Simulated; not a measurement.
InAs:
```cif
data_AsIn
_chemical_formula_sum 'As1 In1'
_space_group_name_H-M_alt 'P 1'
_space_group_IT_number 1
_cell_length_a 4.37449
_cell_length_b 4.37449
_cell_length_c 4.37449
_cell_angle_alpha 60.000
_cell_angle_beta 60.000
_cell_angle_gamma 60.000
loop_
_space_group_symop_operation_xyz
  'x, y, z'
loop_
_atom_site_label
_atom_site_type_symbol
_atom_site_fract_x
_atom_site_fract_y
_atom_site_fract_z
_atom_site_occupancy
As1 As 0.75000 0.75000 0.75000 1
In1 In 0.00000 0.00000 0.00000 1
```

Relaxed with PBE. DFT-PBE with PAW potentials gives no gap.

### Question
What gap does HSE06 give on the same cell (PAW)?

### Answer
0.14 eV. The hybrid was solved on a coarser mesh and at special points; its gap is the smallest among all of these. On such a mesh it can open a false gap in a semimetal.

| k | v1 PBE | c1 PBE | v1 HSE06 | c1 HSE06 |
|---|---|---|---|---|
| Γ | 0.00 | 0.00 | 0.00 | 0.14 |
| X | -2.10 | 1.66 | ? | ? |
| L | -0.89 | 0.82 | ? | ? |
| W | -2.58 | 3.92 | ? | ? |
| K | -1.76 | 2.13 | ? | ? |

### Question
Top valence (v1) and lowest conduction level (c1) in eV from each method's valence maximum (which need not be a listed point): supply the withheld HSE06 values.

### Answer

- L, v1 HSE06: -0.97
- L, c1 HSE06: 1.47
- K, v1 HSE06: -1.92
- K, c1 HSE06: 2.75
- W, v1 HSE06: -2.80
- W, c1 HSE06: 4.81
- X, v1 HSE06: -2.30
- X, c1 HSE06: 2.21

Cost on shared cores: the PBE run (SCF on a 11×11×11 mesh, then bands and DOS) very roughly 40 core-seconds, the HSE06 run (SCF on 6×6×6, then a few points) very roughly 2.4 core-minutes; the tasks are unlike.

Space group F-43m (zinc blende). Symmetry was held in the PBE relaxation; phonons on a q-mesh show no instability. The measured gap is 0.44 eV (E0, Γ; static lattice; as given in arXiv:2302.06325), which this level misses. Spin–orbit coupling is left out wherever it is not named.

Potentials: the later of the program's two PAW sets.
